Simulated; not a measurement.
# C₄H₈S: a spread of methods and bases

How do the results and run time of C₄H₈S respond when the settings are drawn wide?

The runs use an electronic-structure code, Gaussian basis; the settings change from run to run.

### Step 1. The relaxed structure

The structure was relaxed beforehand with PBE0-D4 in a triple-zeta def2 set.

SMILES `CC/C=C/S`, 13 atoms, charge 0, spin multiplicity 1.

Atoms are counted from 1 here; the program's logs count them from 0.

Bond lengths: C1–C2 1.525 Å, C1–H6 1.092 Å, C1–H7 1.093 Å, C1–H8 1.093 Å, C2–C3 1.493 Å, C2–H9 1.094 Å, C2–H10 1.097 Å, C3–C4 1.328 Å, C3–H11 1.089 Å, C4–S5 1.748 Å, C4–H12 1.087 Å, S5–H13 1.343 Å. Angles: C2–C1–H6 110.9°, C2–C1–H7 111.1°, C2–C1–H8 111.1°, H6–C1–H7 107.6°, H6–C1–H8 108.2°, H7–C1–H8 107.7°, C1–C2–C3 112.6°, C1–C2–H9 110.0°, C1–C2–H10 108.9°, C3–C2–H9 109.5°, C3–C2–H10 109.2°, H9–C2–H10 106.4°, C2–C3–C4 124.1°, C2–C3–H11 116.5°, C4–C3–H11 119.4°, C3–C4–S5 128.4°, C3–C4–H12 120.3°, S5–C4–H12 111.3° and more.

Coordinates:

```
C    -1.6243   -0.8621   -0.4378
C    -0.2121   -0.9853    0.1236
C     0.4060    0.3416    0.4180
C     1.5151    0.7906   -0.1588
S     2.3240    2.3199    0.0894
H    -1.6208   -0.3178   -1.3848
H    -2.2757   -0.3205    0.2532
H    -2.0669   -1.8459   -0.6106
H     0.4227   -1.5361   -0.5772
H    -0.2460   -1.5807    1.0444
H    -0.1121    0.9685    1.1425
H     2.0411    0.1789   -0.8874
H     1.4693    2.8140    1.0001
```

### Step 2. r2SCAN/6-31G

Options: coordinates scaled by 0.96, a point charge of 1.00 e beside it, rVV10 dispersion, high accuracy.

File in.yaml:

```yaml
crystal:
  periodic: [false, false, false]
  atoms:
    - {symbol: C, position_ang: [-1.559318, -0.827651, -0.420275]}
    - {symbol: C, position_ang: [-0.203589, -0.945861, 0.118625]}
    - {symbol: C, position_ang: [0.389746, 0.327913, 0.401276]}
    - {symbol: C, position_ang: [1.454541, 0.758984, -0.152447]}
    - {symbol: S, position_ang: [2.231010, 2.227134, 0.085856]}
    - {symbol: H, position_ang: [-1.555945, -0.305110, -1.329408]}
    - {symbol: H, position_ang: [-2.184678, -0.307655, 0.243106]}
    - {symbol: H, position_ang: [-1.984182, -1.772092, -0.586152]}
    - {symbol: H, position_ang: [0.405824, -1.474628, -0.554070]}
    - {symbol: H, position_ang: [-0.236168, -1.517518, 1.002641]}
    - {symbol: H, position_ang: [-0.107616, 0.929774, 1.096829]}
    - {symbol: H, position_ang: [1.959409, 0.171752, -0.851884]}
    - {symbol: H, position_ang: [1.410547, 2.701454, 0.960111]}
basis:
  gaussian: {orbitals: 6-31G, point_charges: [{charge: 1.00, position_ang: [6.064, 0.787, -0.412]}]}
hamiltonian: {xc: {name: r2SCAN}, dispersion: rvv10}
accuracy: high
output: {forces: true}
```

Command:

```sh
$ dft run in.yaml --threads 4 --pin off --events-out ev --progress --plain --max-ram 10444MiB
```

The program printed, cut to the lines that bear on the results:

```text
Functional definition: r2SCAN+rVV10
  name "r2SCAN+rVV10"
  cite "Furness, Kaplan, Ning, Perdew & Sun, J. Phys. Chem. Lett. 11, 8208 (2020) doi:10.1021/acs.jpclett.0c02405"
  cite "Furness, Kaplan, Ning, Perdew & Sun, J. Phys. Chem. Lett. 11, 9248 (2020) doi:10.1021/acs.jpclett.0c03077"
  cite "Vydrov & Van Voorhis, J. Chem. Phys. 133, 244103 (2010) doi:10.1063/1.3521275"
  cite "Sabatini, Gorni & de Gironcoli, Phys. Rev. B 87, 041108(R) (2013) doi:10.1103/PhysRevB.87.041108"
  cite "Ning et al., Phys. Rev. B 106, 075422 (2022) doi:10.1103/PhysRevB.106.075422"
  parent "r2scan"
[...]
1725 factors; integrals over basis functions are off by at most 5.5e-9 eV
[...]
mean field -15104.78234065 eV, -555.0905126297 hartree, gradient 5.2e-8 eV, S^2 0.000000; 0 other end points of the search recorded, 0 dependent functions left out
[...]
reference -15104.78234126 eV, -555.0905126521 hartree; 24, 24 occupied and 41, 41 virtual orbitals, 1725 factors
Total energy: -15104.78234126 eV, -555.0905126521 hartree
Atom 0 at    -1.559318    -0.827651    -0.420275 Å, force    -0.550571    -0.025255    -0.216282 eV/Å
Atom 1 at    -0.203589    -0.945861     0.118625 Å, force     0.168692    -0.580867     0.141669 eV/Å
Atom 2 at     0.389746     0.327913     0.401276 Å, force    -1.917247    -0.466302     1.318592 eV/Å
Atom 3 at     1.454541     0.758984    -0.152447 Å, force     1.500067    -1.054263    -1.583258 eV/Å
Atom 4 at     2.231010     2.227134     0.085856 Å, force     3.529902     2.783706    -0.999074 eV/Å
Atom 5 at    -1.555945    -0.305110    -1.329408 Å, force    -0.066203     0.912382    -1.623249 eV/Å
Atom 6 at    -2.184678    -0.307655     0.243106 Å, force    -1.170202     0.898558     1.128784 eV/Å
Atom 7 at    -1.984182    -1.772092    -0.586152 Å, force    -0.794899    -1.609657    -0.309797 eV/Å
Atom 8 at     0.405824    -1.474628    -0.554070 Å, force     1.089757    -1.031169    -1.186344 eV/Å
Atom 9 at    -0.236168    -1.517518     1.002641 Å, force    -0.035963    -1.072420     1.555128 eV/Å
Atom 10 at    -0.107616     0.929774     1.096829 Å, force    -1.012430     1.071086     1.302295 eV/Å
Atom 11 at     1.959409     0.171752    -0.851884 Å, force     0.765753    -1.104667    -1.297256 eV/Å
Atom 12 at     1.410547     2.701454     0.960111 Å, force    -1.364211     1.177077     1.716554 eV/Å
Dipole moment:    -0.601189    -0.236530     0.189630 e Å
```

Wall time 10 s (4 threads of Intel Xeon Platinum 8559C, shared host).

Largest force 4.605 eV/Å, dipole 3.23 D.

### Step 3. r2SCANh/aug-cc-pVDZ

This run has multiplicity 3, density fitting with def2-universal-jkfit, the search for lower states set to light.

File in.yaml:

```yaml
crystal:
  periodic: [false, false, false]
  atoms:
    - {symbol: C, position_ang: [-1.624290, -0.862136, -0.437786]}
    - {symbol: C, position_ang: [-0.212071, -0.985272, 0.123568]}
    - {symbol: C, position_ang: [0.405985, 0.341576, 0.417996]}
    - {symbol: C, position_ang: [1.515147, 0.790608, -0.158799]}
    - {symbol: S, position_ang: [2.323969, 2.319932, 0.089433]}
    - {symbol: H, position_ang: [-1.620776, -0.317823, -1.384800]}
    - {symbol: H, position_ang: [-2.275707, -0.320473, 0.253236]}
    - {symbol: H, position_ang: [-2.066856, -1.845930, -0.610575]}
    - {symbol: H, position_ang: [0.422733, -1.536071, -0.577157]}
    - {symbol: H, position_ang: [-0.246009, -1.580748, 1.044417]}
    - {symbol: H, position_ang: [-0.112100, 0.968514, 1.142531]}
    - {symbol: H, position_ang: [2.041052, 0.178909, -0.887379]}
    - {symbol: H, position_ang: [1.469320, 2.814015, 1.000116]}
basis:
  gaussian: {orbitals: aug-cc-pVDZ, fitting: {mean_field: def2-universal-jkfit}}
magnetization: {spin_polarized: true, initial_magnetization: 2}
hamiltonian: {xc: {name: r2SCANh}}
scf: {lower_state_search: light}
output: {forces: true}
```

The command is unchanged.

The program printed, cut to the lines that bear on the results:

```text
Functional definition: r2SCANh
  name "r2SCANh"
  cite "Bursch, Neugebauer, Ehlert & Grimme, J. Chem. Phys. 156, 134105 (2022) doi:10.1063/5.0086040"
  cite "Furness, Kaplan, Ning, Perdew & Sun, J. Phys. Chem. Lett. 11, 8208 (2020) doi:10.1021/acs.jpclett.0c02405"
  cite "Furness, Kaplan, Ning, Perdew & Sun, J. Phys. Chem. Lett. 11, 9248 (2020) doi:10.1021/acs.jpclett.0c03077"
  parent r2scan
[...]
572 factors; integrals over basis functions are off by at most 3.2e-1 eV
[...]
mean field -15106.64843613 eV, -555.1590903738 hartree, gradient 2.4e-5 eV, S^2 2.012835; 0 other end points of the search recorded, 0 dependent functions left out
[...]
reference -15106.64848815 eV, -555.1590922852 hartree; 25, 23 occupied and 166, 168 virtual orbitals, 572 factors
Total energy: -15106.64848815 eV, -555.1590922852 hartree
[...]
Atom 3 at     1.515147     0.790608    -0.158799 Å, force     8.130704     2.839293    -4.435796 eV/Å
Atom 4 at     2.323969     2.319932     0.089433 Å, force    -0.467109    -0.787427    -0.088353 eV/Å
Atom 5 at    -1.620776    -0.317823    -1.384800 Å, force     0.008889     0.082082    -0.136518 eV/Å
Atom 6 at    -2.275707    -0.320473     0.253236 Å, force    -0.051630     0.068677     0.107784 eV/Å
Atom 7 at    -2.066856    -1.845930    -0.610575 Å, force    -0.075659    -0.214793    -0.039311 eV/Å
Atom 8 at     0.422733    -1.536071    -0.577157 Å, force     0.086247    -0.110399    -0.133258 eV/Å
Atom 9 at    -0.246009    -1.580748     1.044417 Å, force    -0.050989    -0.217744     0.196595 eV/Å
Atom 10 at    -0.112100     0.968514     1.142531 Å, force    -0.154361    -0.001339     0.106634 eV/Å
Atom 11 at     2.041052     0.178909    -0.887379 Å, force     0.171565     0.088719    -0.085141 eV/Å
Atom 12 at     1.469320     2.814015     1.000116 Å, force    -0.195584     0.176524     0.241528 eV/Å
Dipole moment:    -0.124074    -0.020947     0.075159 e Å
```

It took 4.8 s on 4 threads of Intel Xeon Platinum 8559C, shared host.

Largest force 9.687 eV/Å, dipole 0.70 D, ⟨S²⟩ 2.013.

### Step 4. r2SCAN50/def2-TZVP

Options: multiplicity 3, restricted open-shell orbitals, a point charge of 1.00 e beside it, D3(BJ) with three-body dispersion, the search for lower states set to full.

in.yaml, as its differences from that of step 3:

```diff
@@ -17,6 +17,5 @@
 basis:
-  gaussian: {orbitals: aug-cc-pVDZ, fitting: {mean_field: def2-universal-jkfit}}
-magnetization: {spin_polarized: true, initial_magnetization: 2}
-hamiltonian: {xc: {name: r2SCANh}}
-scf: {lower_state_search: light}
-output: {forces: true}
+  gaussian: {orbitals: def2-TZVP, point_charges: [{charge: 1.00, position_ang: [5.062, -0.157, 0.890]}]}
+magnetization: {spin_polarized: false, initial_magnetization: 2}
+hamiltonian: {xc: {name: r2SCAN50}, dispersion: d3bjatm}
+scf: {lower_state_search: full}
```

Same command.

The program printed, cut to the lines that bear on the results:

```text
Functional definition: r2SCAN50
  name "r2SCAN50"
  cite "Bursch, Neugebauer, Ehlert & Grimme, J. Chem. Phys. 156, 134105 (2022) doi:10.1063/5.0086040"
  cite "Furness, Kaplan, Ning, Perdew & Sun, J. Phys. Chem. Lett. 11, 8208 (2020) doi:10.1021/acs.jpclett.0c02405"
  cite "Furness, Kaplan, Ning, Perdew & Sun, J. Phys. Chem. Lett. 11, 9248 (2020) doi:10.1021/acs.jpclett.0c03077"
  parent r2scan
[...]
1530 factors; their error is unknown
[...]
mean field -15107.60841498 eV, -555.1943689456 hartree, gradient 5.0e-5 eV, S^2 2.000000; 7 other end points of the search recorded, 0 dependent functions left out
reference -15107.60842328 eV, -555.1943692506 hartree; 25, 23 occupied and 184, 186 virtual orbitals, 1530 factors
Total energy: -15107.70736593 eV, -555.1980053260 hartree
```

Wall time 22 s (4 threads of Intel Xeon Platinum 8559C, shared host); peak memory 0.81 GiB.

### Step 5. LC-wPBE/6-31G

Options: charge +1, multiplicity 2, atoms shaken by 0.15 Å.

File in.yaml:

```yaml
crystal:
  periodic: [false, false, false]
  atoms:
    - {symbol: C, position_ang: [-1.696021, -0.768234, -0.543119]}
    - {symbol: C, position_ang: [-0.065296, -0.897307, -0.152364]}
    - {symbol: C, position_ang: [0.307088, 0.440625, 0.475565]}
    - {symbol: C, position_ang: [1.572166, 0.778858, -0.017707]}
    - {symbol: S, position_ang: [2.251022, 2.289455, 0.037750]}
    - {symbol: H, position_ang: [-1.440388, -0.532369, -1.350750]}
    - {symbol: H, position_ang: [-2.267588, -0.283239, 0.356118]}
    - {symbol: H, position_ang: [-2.115984, -1.989369, -0.589659]}
    - {symbol: H, position_ang: [0.526808, -1.588628, -0.596659]}
    - {symbol: H, position_ang: [-0.473993, -1.528812, 0.844386]}
    - {symbol: H, position_ang: [-0.186712, 0.941314, 0.944610]}
    - {symbol: H, position_ang: [2.071521, 0.526375, -0.810488]}
    - {symbol: H, position_ang: [1.572950, 2.878712, 0.956889]}
basis:
  gaussian: {orbitals: 6-31G}
total_charge: 1
magnetization: {spin_polarized: true, initial_magnetization: 1}
hamiltonian: {xc: {name: LC-wPBE}}
output: {forces: true}
```

Same command.

The program printed, cut to the lines that bear on the results:

```text
Functional definition: LC-wPBE
  name "LC-wPBE"
  cite "Vydrov & Scuseria, J. Chem. Phys. 125, 234109 (2006) doi:10.1063/1.2409292"
  cite "Heyd & Scuseria, J. Chem. Phys. 120, 7274 (2004) doi:10.1063/1.1668634"
  cite "Ernzerhof & Perdew, J. Chem. Phys. 109, 3313 (1998) doi:10.1063/1.476928"
  cite "Perdew, Burke & Ernzerhof, Phys. Rev. Lett. 77, 3865 (1996) doi:10.1103/PhysRevLett.77.3865"
  parent pbe
[...]
904 factors; integrals over basis functions are off by at most 2.0e-4 eV
397 factors; integrals over basis functions are off by at most 1.8e-5 eV
[...]
mean field -15089.35551579 eV, -554.5235872726 hartree, gradient 2.3e-5 eV, S^2 0.765611; 0 other end points of the search recorded, 0 dependent functions left out
[...]
reference -15089.35551579 eV, -554.5235872728 hartree; 24, 23 occupied and 41, 42 virtual orbitals, 904 factors
[...]
Atom 3 at     1.572166     0.778858    -0.017707 Å, force    -4.085965     3.282485     3.889501 eV/Å
Atom 4 at     2.251022     2.289455     0.037750 Å, force     2.490206     2.170814    -0.326080 eV/Å
Atom 5 at    -1.440388    -0.532369    -1.350750 Å, force     1.172400     5.279997   -13.556328 eV/Å
Atom 6 at    -2.267588    -0.283239     0.356118 Å, force     1.021851    -0.282565    -2.717272 eV/Å
Atom 7 at    -2.115984    -1.989369    -0.589659 Å, force     1.124492     3.978866     0.017405 eV/Å
Atom 8 at     0.526808    -1.588628    -0.596659 Å, force     2.366101    -1.253439    -2.218224 eV/Å
Atom 9 at    -0.473993    -1.528812     0.844386 Å, force     1.669089     1.255389    -1.743464 eV/Å
Atom 10 at    -0.186712     0.941314     0.944610 Å, force   -10.895009    10.490354    10.496241 eV/Å
Atom 11 at     2.071521     0.526375    -0.810488 Å, force     2.234218    -4.659321    -4.508474 eV/Å
Atom 12 at     1.572950     2.878712     0.956889 Å, force    -1.263474     1.275644     1.829492 eV/Å
Dipole moment:    -0.166485     0.008645     0.290601 e Å
```

Run time: 1.1 s. Hardware: 4 threads of Intel Xeon Platinum 8559C, shared host.

Largest force 24.236 eV/Å, ⟨S²⟩ 0.766.

### Step 6. BLYP/cc-pVDZ

This run has charge +1, multiplicity 2, atoms shaken by 0.15 Å, density fitting with cc-pVTZ-jkfit, D3(BJ) with three-body dispersion, relativity set to scalar, the search for lower states set to full.

File in.yaml:

```yaml
crystal:
  periodic: [false, false, false]
  atoms:
    - {symbol: C, position_ang: [-1.688757, -0.735823, -0.357321]}
    - {symbol: C, position_ang: [-0.043078, -0.843510, -0.228192]}
    - {symbol: C, position_ang: [0.443994, 0.403525, 0.491402]}
    - {symbol: C, position_ang: [1.286362, 0.796368, -0.120740]}
    - {symbol: S, position_ang: [2.217673, 2.483684, 0.042441]}
    - {symbol: H, position_ang: [-1.668640, -0.215038, -1.469369]}
    - {symbol: H, position_ang: [-2.293374, -0.218322, 0.517920]}
    - {symbol: H, position_ang: [-1.900652, -2.170573, -0.567175]}
    - {symbol: H, position_ang: [0.503551, -1.700143, -0.538746]}
    - {symbol: H, position_ang: [-0.399081, -1.573696, 0.987517]}
    - {symbol: H, position_ang: [-0.337239, 0.733259, 1.219771]}
    - {symbol: H, position_ang: [1.754182, 0.086059, -1.074043]}
    - {symbol: H, position_ang: [1.228263, 2.857608, 0.894439]}
basis:
  gaussian: {orbitals: cc-pVDZ, fitting: {mean_field: cc-pVTZ-jkfit}}
total_charge: 1
magnetization: {spin_polarized: true, initial_magnetization: 1}
hamiltonian: {xc: {name: BLYP}, dispersion: d3bjatm, pseudopotentials: {relativity: scalar}}
scf: {lower_state_search: full}
output: {forces: true}
```

Launched as before.

The program printed, cut to the lines that bear on the results:

```text
Functional definition: BLYP
  name "BLYP"
  cite "Becke, Phys. Rev. A 38, 3098 (1988) doi:10.1103/PhysRevA.38.3098"
  cite "Lee, Yang & Parr, Phys. Rev. B 37, 785 (1988) doi:10.1103/PhysRevB.37.785"
[...]
677 factors; integrals over basis functions are off by at most 4.4e-2 eV
[...]
mean field -15122.95494599 eV, -555.7583435582 hartree, gradient 1.0e-5 eV, S^2 0.754584; 7 other end points of the search recorded, 0 dependent functions left out
[...]
reference -15122.95531153 eV, -555.7583569913 hartree; 24, 23 occupied and 90, 91 virtual orbitals, 677 factors
Total energy: -15123.59134124 eV, -555.7817306521 hartree
Relativity: scalar
Atom 0 at    -1.688757    -0.735823    -0.357321 Å, force     1.387546    -3.288342    -3.078674 eV/Å
Atom 1 at    -0.043078    -0.843510    -0.228192 Å, force    -5.440784    -0.273645     6.881873 eV/Å
[...]
Atom 3 at     1.286362     0.796368    -0.120740 Å, force    23.016328     9.566184   -16.240464 eV/Å
Atom 4 at     2.217673     2.483684     0.042441 Å, force    -0.973523    -1.723523    -0.288636 eV/Å
Atom 5 at    -1.668640    -0.215038    -1.469369 Å, force    -1.111605    -0.901212     2.267065 eV/Å
Atom 6 at    -2.293374    -0.218322     0.517920 Å, force     1.122668    -0.955811    -1.709938 eV/Å
Atom 7 at    -1.900652    -2.170573    -0.567175 Å, force    -0.321012     4.231177     0.524050 eV/Å
Atom 8 at     0.503551    -1.700143    -0.538746 Å, force     1.129922    -0.442777    -1.476516 eV/Å
Atom 9 at    -0.399081    -1.573696     0.987517 Å, force     0.949342     1.032362    -1.724316 eV/Å
Atom 10 at    -0.337239     0.733259     1.219771 Å, force     1.141913     0.337826    -0.044044 eV/Å
Atom 11 at     1.754182     0.086059    -1.074043 Å, force    -0.514187     2.407167     2.439870 eV/Å
Atom 12 at     1.228263     2.857608     0.894439 Å, force    -0.063618     0.542377     0.346088 eV/Å
Dipole moment:    -0.296213    -0.279207     0.142125 e Å
```

Wall time 3.4 s (4 threads of Intel Xeon Platinum 8559C, shared host).

Largest force 29.749 eV/Å, ⟨S²⟩ 0.755.

### Step 7. B2PLYP/def2-TZVPP

This run has charge -1, multiplicity 2, a grid of angular degree 23, high accuracy, the search for lower states set to light.

File in.yaml:

```yaml
crystal:
  periodic: [false, false, false]
  atoms:
    - {symbol: C, position_ang: [-1.624290, -0.862136, -0.437786]}
    - {symbol: C, position_ang: [-0.212071, -0.985272, 0.123568]}
    - {symbol: C, position_ang: [0.405985, 0.341576, 0.417996]}
    - {symbol: C, position_ang: [1.515147, 0.790608, -0.158799]}
    - {symbol: S, position_ang: [2.323969, 2.319932, 0.089433]}
    - {symbol: H, position_ang: [-1.620776, -0.317823, -1.384800]}
    - {symbol: H, position_ang: [-2.275707, -0.320473, 0.253236]}
    - {symbol: H, position_ang: [-2.066856, -1.845930, -0.610575]}
    - {symbol: H, position_ang: [0.422733, -1.536071, -0.577157]}
    - {symbol: H, position_ang: [-0.246009, -1.580748, 1.044417]}
    - {symbol: H, position_ang: [-0.112100, 0.968514, 1.142531]}
    - {symbol: H, position_ang: [2.041052, 0.178909, -0.887379]}
    - {symbol: H, position_ang: [1.469320, 2.814015, 1.000116]}
basis:
  gaussian: {orbitals: def2-TZVPP, final_grid: {core_spheres: 8, valence_spheres: 7, degree: 23}}
total_charge: -1
magnetization: {spin_polarized: true, initial_magnetization: 1}
hamiltonian: {xc: {name: B2PLYP}}
accuracy: high
scf: {lower_state_search: light}
output: {forces: true}
```

Launched as before.

The program printed, cut to the lines that bear on the results:

```text
Functional definition: B2PLYP
  name "B2PLYP"
  cite "Grimme, J. Chem. Phys. 124, 034108 (2006) doi:10.1063/1.2148954"
  cite "Becke, Phys. Rev. A 38, 3098 (1988) doi:10.1103/PhysRevA.38.3098"
  cite "Lee, Yang & Parr, Phys. Rev. B 37, 785 (1988) doi:10.1103/PhysRevB.37.785"
[...]
4956 factors; integrals over basis functions are off by at most 2.5e-8 eV
[...]
mean field -15097.86272242 eV, -554.8362213502 hartree, gradient 8.5e-8 eV, S^2 0.757158; 8 other end points of the search recorded, 0 dependent functions left out
9 core orbitals not correlated: weight in the atoms' cores, before any rotation towards them, 1.000 or more for the frozen orbitals, at most 0.000 for the correlated occupied ones
reference -15097.86274818 eV, -554.8362222965 hartree; 16, 15 occupied and 253, 254 virtual orbitals, 4956 factors
second order -29.17135999 eV of doubles, -0.00000000 eV of singles
[...]
Atom 3 at     1.515147     0.790608    -0.158799 Å, force     3.432950     0.257993    -2.242035 eV/Å
Atom 4 at     2.323969     2.319932     0.089433 Å, force     0.040652     0.537128     0.365259 eV/Å
Atom 5 at    -1.620776    -0.317823    -1.384800 Å, force     0.011701     0.051965     0.059321 eV/Å
Atom 6 at    -2.275707    -0.320473     0.253236 Å, force     0.088741    -0.016154    -0.069615 eV/Å
Atom 7 at    -2.066856    -1.845930    -0.610575 Å, force    -0.282807    -0.521436    -0.038418 eV/Å
Atom 8 at     0.422733    -1.536071    -0.577157 Å, force    -0.026810    -0.023152    -0.003207 eV/Å
Atom 9 at    -0.246009    -1.580748     1.044417 Å, force    -0.276166    -0.550021     0.214153 eV/Å
Atom 10 at    -0.112100     0.968514     1.142531 Å, force    -0.010274    -0.147015     0.079703 eV/Å
Atom 11 at     2.041052     0.178909    -0.887379 Å, force    -0.003983     0.199908    -0.031741 eV/Å
Atom 12 at     1.469320     2.814015     1.000116 Å, force     0.105619     0.039763    -0.077064 eV/Å
Dipole moment:     0.048696     0.163833     0.029416 e Å
```

Run time: 74 s. Hardware: 4 threads of Intel Xeon Platinum 8559C, shared host; peak memory 2.8 GiB.

Largest force 4.108 eV/Å, ⟨S²⟩ 0.757.

### Step 8. RPA/x2c-TZVPPall

This run has correlated electrons set to outside_noble_gas, high accuracy.

in.yaml, as its differences from that of step 7:

```diff
@@ -17,8 +17,5 @@
 basis:
-  gaussian: {orbitals: def2-TZVPP, final_grid: {core_spheres: 8, valence_spheres: 7, degree: 23}}
-total_charge: -1
-magnetization: {spin_polarized: true, initial_magnetization: 1}
-hamiltonian: {xc: {name: B2PLYP}}
+  gaussian: {orbitals: x2c-TZVPPall}
+hamiltonian: {xc: {name: r2SCAN}}
+correlation: {method: rpa, electrons: outside_noble_gas}
 accuracy: high
-scf: {lower_state_search: light}
-output: {forces: true}
```

The command is unchanged.

The program printed, cut to the lines that bear on the results:

```text
Functional definition: r2SCAN
  name "r2SCAN"
  cite "Furness, Kaplan, Ning, Perdew & Sun, J. Phys. Chem. Lett. 11, 8208 (2020) doi:10.1021/acs.jpclett.0c02405"
  cite "Furness, Kaplan, Ning, Perdew & Sun, J. Phys. Chem. Lett. 11, 9248 (2020) doi:10.1021/acs.jpclett.0c03077"
  parent r2scan
[...]
4961 factors; integrals over basis functions are off by at most 7.7e-8 eV
[...]
mean field -15143.22852435 eV, -556.5033838208 hartree, gradient 1.4e-8 eV, S^2 0.000000; 0 other end points of the search recorded, 0 dependent functions left out
9 core orbitals not correlated: weight in the atoms' cores, before any rotation towards them, 1.000 or more for the frozen orbitals, at most 0.000 for the correlated occupied ones
reference -15097.29673089 eV, -554.8154215448 hartree; 15, 15 occupied and 254, 254 virtual orbitals, 4961 factors
Total energy: -15134.80224506 eV, -556.1937237685 hartree
Relativity: scalar
```

Wall time 25 s (4 threads of Intel Xeon Platinum 8559C, shared host); peak memory 2.8 GiB.

(Continued in part 2 of 2.)
